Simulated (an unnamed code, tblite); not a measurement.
# The cluster NbSe₂: spin-state energies by level

Aim: set other spin states of the cluster NbSe₂ against its doublet, on many levels of theory.

Program: unnamed code, Gaussian basis. Level of theory: as each input shows. These are calculated values, not measurements.

The runs, in order: quartet, relaxed (GFN1-xTB, GFN2-xTB, PBE0-D4/def2-TZVP, PBE-D4/def2-TZVP, r2SCAN-D4/def2-TZVP, BLYP-D4/def2-TZVP, r2SCANh-D4/def2-TZVP, ωB97M-V/def2-TZVP, HSE06-D4/def2-TZVP, CAM-B3LYP-D4/def2-TZVP, CCSD(T)/def2-TZVP, RPA/def2-TZVP); the doublet's energies come from earlier runs.

2 further runs of the same task are left out: 1 for a known fault of the program, 1 set aside as unsound or not needed. Runs told in other sessions of the task aren't counted.

**1. The structure**

The doublet was relaxed beforehand with r2SCAN-D4/def2-TZVP. At that level it is the lowest of the isomers that a small search found.

3 atoms, charge 0, spin multiplicity 2.

Atoms are counted from 1 here; the program's logs count them from 0.

Bond lengths: Nb1–Se2 2.456 Å, Nb1–Se3 2.455 Å, Se2–Se3 2.341 Å. Angles: Se2–Nb1–Se3 56.9°, Nb1–Se2–Se3 61.5°, Nb1–Se3–Se2 61.5°.

Nb takes a core potential in the def2 sets. No spin-orbit coupling is included.

**2. Relaxing the quartet**

in.yaml reads:

```yaml
crystal:
  periodic: [false, false, false]
  atoms:
    - {symbol: Nb, position_ang: [0.421241, 1.025271, 0.917843]}
    - {symbol: Se, position_ang: [-0.401775, 0.299911, -1.279398]}
    - {symbol: Se, position_ang: [-0.019466, -1.325182, 0.361555]}
basis:
  gaussian: {orbitals: def2-TZVP}
magnetization: {spin_polarized: true, initial_magnetization: 3}
hamiltonian: {xc: r2scan, dispersion: d4}
scf: {lower_state_search: "off"}
output: {orbitals: {seedname: orbitals}}
relax: {f_tol: 0.02, max_steps: 100}
```

On the command line:

```bash
> dft run in.yaml --threads 4 --pin off --events-out ev --progress --plain --max-ram 3916MiB
```

Standard output, cut to the lines that bear on the results:

```text
Functional definition: r2SCAN
  name "r2SCAN"
  cite "Furness, Kaplan, Ning, Perdew & Sun, J. Phys. Chem. Lett. 11, 8208 (2020) doi:10.1021/acs.jpclett.0c02405"
  cite "Furness, Kaplan, Ning, Perdew & Sun, J. Phys. Chem. Lett. 11, 9248 (2020) doi:10.1021/acs.jpclett.0c03077"
  parent r2scan
[...]
1092 factors; their error is unknown
[...]
mean field -132249.90713484 eV, -4860.0944449988 hartree, gradient 3.4e-6 eV, S^2 3.901467; 0 other end points of the search recorded, 0 dependent functions left out
[...]
reference -132249.90715595 eV, -4860.0944457744 hartree; 42, 39 occupied and 94, 97 virtual orbitals, 1092 factors
relax step   1: F+E_penalty+E_count = -132249.93098738 eV  Δ(F+E_penalty+E_count) = +0.000e0 eV  max|allowed force component| = 4.044e-1 eV/Å  Δτ_max = 0.0000 Å  (41 SCF iters, accepted)
[...]
relax step   2: F+E_penalty+E_count = -132249.93810054 eV  Δ(F+E_penalty+E_count) = -7.113e-3 eV  max|allowed force component| = 1.939e-1 eV/Å  Δτ_max = 0.0343 Å  (26 SCF iters, accepted)
[...]
relax step   3: F+E_penalty+E_count = -132249.94044386 eV  Δ(F+E_penalty+E_count) = -2.343e-3 eV  max|allowed force component| = 6.498e-3 eV/Å  Δτ_max = 0.0117 Å  (27 SCF iters, accepted)
Total energy: -132249.94046485 eV, -4860.0956698540 hartree
Atom 0 at     0.427837     1.041456     0.932173 Å, force     0.002409     0.006498     0.005049 eV/Å
Atom 1 at    -0.404280     0.288664    -1.283228 Å, force    -0.001394    -0.001376    -0.003675 eV/Å
Atom 2 at    -0.023557    -1.330120     0.351055 Å, force    -0.001015    -0.005122    -0.001374 eV/Å
Dipole moment:     0.254248     0.618929     0.553949 e Å
Checks for a lower state left out: stability, starts, cluster_reference, orbital_swaps, neighbouring_geometries, increment
```

Wall time 16 s (4 threads of Intel Xeon at 2.50GHz, shared host).

Relaxation path:

```csv
step,energy from step 1 (eV),largest force component (eV/Å)
1,0.0000,0.4044
2,-0.0071,0.1939
3,-0.0095,0.0065
```

Close pairs (by a distance rule), those that changed most:

```csv
bond,before (Å),after (Å),change (Å)
Nb1–Se3,2.455,2.483,+0.028
Nb1–Se2,2.456,2.483,+0.027
Se2–Se3,2.341,2.332,-0.009
```

**3. Quartet, first pass, PBE0-D4/def2-SVP**

start.molden holds the orbitals of an earlier run on this state, given as this run's starting guess.

in.yaml reads:

```yaml
crystal:
  periodic: [false, false, false]
  atoms:
    - {symbol: Nb, position_ang: [0.427837, 1.041456, 0.932173]}
    - {symbol: Se, position_ang: [-0.404280, 0.288664, -1.283228]}
    - {symbol: Se, position_ang: [-0.023557, -1.330120, 0.351055]}
basis:
  gaussian: {orbitals: def2-SVP, initial_orbitals: start.molden}
magnetization: {spin_polarized: true, initial_magnetization: 3}
hamiltonian: {xc: pbe0, dispersion: d4}
output: {orbitals: {seedname: orbitals}}
```

The command is unchanged.

Standard output, cut to the lines that bear on the results:

```text
Functional definition: PBE0
  name "PBE0"
  cite "Adamo & Barone, J. Chem. Phys. 110, 6158 (1999) doi:10.1063/1.478522"
  cite "Perdew, Burke & Ernzerhof, Phys. Rev. Lett. 77, 3865 (1996) doi:10.1103/PhysRevLett.77.3865"
  parent pbe
[...]
941 factors; integrals over basis functions are off by at most 7.0e-4 eV
[...]
mean field -132217.39259111 eV, -4858.8995575558 hartree, gradient 1.8e-5 eV, S^2 3.890127; 6 other end points of the search recorded, 0 dependent functions left out
reference -132217.39262258 eV, -4858.8995587121 hartree; 42, 39 occupied and 53, 56 virtual orbitals, 941 factors
Total energy: -132217.51012598 eV, -4858.9038768825 hartree
```

Run time: 11 s. Hardware: 4 threads of Intel Xeon at 2.50GHz, shared host.

From the report: HOMO -5.25 eV, LUMO -2.63 eV (over both spins); ⟨S²⟩ 3.890 (pure: 3.75).

**4. Quartet, GFN1-xTB**

Tight binding, by tblite at 300 K electronic temperature and without a spin-polarisation term:

```python
tblite.interface.Calculator('GFN1-xTB', numbers, positions, charge=0, uhf=3).singlepoint()
```

Energy -232.9929 eV.

**5. Quartet, GFN2-xTB**

Tight binding, by tblite at 300 K electronic temperature and without a spin-polarisation term:

```python
tblite.interface.Calculator('GFN2-xTB', numbers, positions, charge=0, uhf=3).singlepoint()
```

Energy -222.8305 eV.

**6. Quartet, PBE0-D4/def2-TZVP**

in.yaml, as its differences from that of step 3:

```diff
@@ -7,5 +7,6 @@
 basis:
-  gaussian: {orbitals: def2-SVP, initial_orbitals: start.molden}
+  gaussian: {orbitals: def2-TZVP, initial_orbitals: start.molden}
 magnetization: {spin_polarized: true, initial_magnetization: 3}
 hamiltonian: {xc: pbe0, dispersion: d4}
+scf: {omitted_lower_state_checks: [starts]}
 output: {orbitals: {seedname: orbitals}}
```

Launched as before.

Standard output, cut to the lines that bear on the results:

```text
Functional definition: PBE0
  name "PBE0"
  cite "Adamo & Barone, J. Chem. Phys. 110, 6158 (1999) doi:10.1063/1.478522"
  cite "Perdew, Burke & Ernzerhof, Phys. Rev. Lett. 77, 3865 (1996) doi:10.1103/PhysRevLett.77.3865"
  parent pbe
[...]
1008 factors; integrals over basis functions are off by at most 7.0e-4 eV
[...]
mean field -132233.88164321 eV, -4859.5055190437 hartree, gradient 2.3e-5 eV, S^2 3.888507; 0 other end points of the search recorded, 0 dependent functions left out
reference -132233.88167526 eV, -4859.5055202216 hartree; 42, 39 occupied and 94, 97 virtual orbitals, 1008 factors
Total energy: -132233.99917866 eV, -4859.5098383920 hartree
Checks for a lower state left out: starts
```

Wall time 7.5 s (4 threads of Intel Xeon at 2.50GHz, shared host).

From the report: HOMO -5.27 eV, LUMO -2.66 eV (over both spins); ⟨S²⟩ 3.889 (pure: 3.75).

**7. Quartet, PBE-D4/def2-TZVP**

in.yaml, as its differences from that of step 6:

```diff
@@ -9,3 +9,3 @@
 magnetization: {spin_polarized: true, initial_magnetization: 3}
-hamiltonian: {xc: pbe0, dispersion: d4}
+hamiltonian: {xc: pbe, dispersion: d4}
 scf: {omitted_lower_state_checks: [starts]}
```

Launched as before.

Standard output:

```text
Functional definition: PBE
  name "PBE"
  cite "Perdew, Burke & Ernzerhof, Phys. Rev. Lett. 77, 3865 (1996) doi:10.1103/PhysRevLett.77.3865"
  parent pbe
  parameter kappa = 0.804
  parameter beta = 0.06672455060314922
  exchange = pbe_x(kappa = kappa, mu = beta*pi^2/3)
  correlation = pbe_c(beta = beta)
these checks for a lower state are left out or cut short: starts
1092 factors; their error is unknown
mean field evaluation 1: about -132230.6481 eV, gradient 8.1e0 eV
mean field evaluation 2: about -132230.7811 eV, gradient 2.3e-1 eV
mean field evaluation 4: about -132230.7266 eV, gradient 9.4e-2 eV
mean field evaluation 8: about -132230.7267 eV, gradient 9.1e-6 eV
mean field -132230.72666333 eV, -4859.3895756716 hartree, gradient 9.1e-6 eV, S^2 3.875194; 0 other end points of the search recorded, 0 dependent functions left out
reference -132230.72670549 eV, -4859.3895772211 hartree; 42, 39 occupied and 94, 97 virtual orbitals, 1092 factors
Total energy: -132230.86620623 eV, -4859.3947037788 hartree
Checks for a lower state left out: starts
```

It took 4.1 s on 4 threads of Intel Xeon at 2.50GHz, shared host.

HOMO -4.00 eV, LUMO -3.44 eV (over both spins); ⟨S²⟩ 3.875 (pure: 3.75).

**8. Quartet, r2SCAN-D4/def2-TZVP**

in.yaml, as its differences from that of step 7:

```diff
@@ -9,3 +9,3 @@
 magnetization: {spin_polarized: true, initial_magnetization: 3}
-hamiltonian: {xc: pbe, dispersion: d4}
+hamiltonian: {xc: r2scan, dispersion: d4}
 scf: {omitted_lower_state_checks: [starts]}
```

Same command.

Standard output:

```text
Functional definition: r2SCAN
  name "r2SCAN"
  cite "Furness, Kaplan, Ning, Perdew & Sun, J. Phys. Chem. Lett. 11, 8208 (2020) doi:10.1021/acs.jpclett.0c02405"
  cite "Furness, Kaplan, Ning, Perdew & Sun, J. Phys. Chem. Lett. 11, 9248 (2020) doi:10.1021/acs.jpclett.0c03077"
  parent r2scan
  parameter k0 = 0.174
  parameter k1 = 0.065
  parameter a1 = 4.9479
  exchange = r2scan_x(k0 = k0, k1 = k1, a1 = a1)
  correlation = r2scan_c
these checks for a lower state are left out or cut short: starts
1092 factors; their error is unknown
mean field evaluation 1: about -132249.9099 eV, gradient 6.2e0 eV
mean field evaluation 2: about -132249.9742 eV, gradient 1.2e-1 eV
mean field evaluation 4: about -132249.9166 eV, gradient 8.4e-3 eV
mean field evaluation 8: about -132249.9166 eV, gradient 3.1e-5 eV
mean field -132249.91659324 eV, -4860.0947925883 hartree, gradient 1.2e-5 eV, S^2 3.923234; 0 other end points of the search recorded, 0 dependent functions left out
reference -132249.91661422 eV, -4860.0947933597 hartree; 42, 39 occupied and 94, 97 virtual orbitals, 1092 factors
Total energy: -132249.94046489 eV, -4860.0956698556 hartree
Checks for a lower state left out: starts
```

It took 11 s on 4 threads of Intel Xeon at 2.50GHz, shared host.

HOMO -4.36 eV, LUMO -3.45 eV (over both spins); ⟨S²⟩ 3.923 (pure: 3.75). Doubts: spin contamination.

**9. Quartet, BLYP-D4/def2-TZVP**

in.yaml, as its differences from that of step 8:

```diff
@@ -9,3 +9,3 @@
 magnetization: {spin_polarized: true, initial_magnetization: 3}
-hamiltonian: {xc: r2scan, dispersion: d4}
+hamiltonian: {xc: {name: BLYP}, dispersion: d4}
 scf: {omitted_lower_state_checks: [starts]}
```

Launched as before.

Standard output:

```text
Functional definition: BLYP
  name "BLYP"
  cite "Becke, Phys. Rev. A 38, 3098 (1988) doi:10.1103/PhysRevA.38.3098"
  cite "Lee, Yang & Parr, Phys. Rev. B 37, 785 (1988) doi:10.1103/PhysRevB.37.785"
  parameter beta = 0.0042
  parameter a = 0.04918
  parameter b = 0.132
  parameter c = 0.2533
  parameter d = 0.349
  exchange = b88_x(beta = beta)
  correlation = lyp_c(a = a, b = b, c = c, d = d)
these checks for a lower state are left out or cut short: starts
1092 factors; their error is unknown
mean field evaluation 1: about -132250.7063 eV, gradient 9.9e0 eV
mean field evaluation 2: about -132250.9516 eV, gradient 3.4e-1 eV
mean field evaluation 4: about -132250.9011 eV, gradient 9.2e-2 eV
mean field evaluation 8: about -132250.9011 eV, gradient 2.5e-5 eV
mean field -132250.90107459 eV, -4860.1309716108 hartree, gradient 2.5e-5 eV, S^2 3.823492; 0 other end points of the search recorded, 0 dependent functions left out
reference -132250.90134666 eV, -4860.1309816092 hartree; 42, 39 occupied and 94, 97 virtual orbitals, 1092 factors
Total energy: -132251.18916993 eV, -4860.1415589193 hartree
Checks for a lower state left out: starts
```

Run time: 4.7 s. Hardware: 4 threads of Intel Xeon at 2.50GHz, shared host.

HOMO -3.82 eV, LUMO -3.22 eV (over both spins); ⟨S²⟩ 3.823 (pure: 3.75).

[end of part 1 of 2]
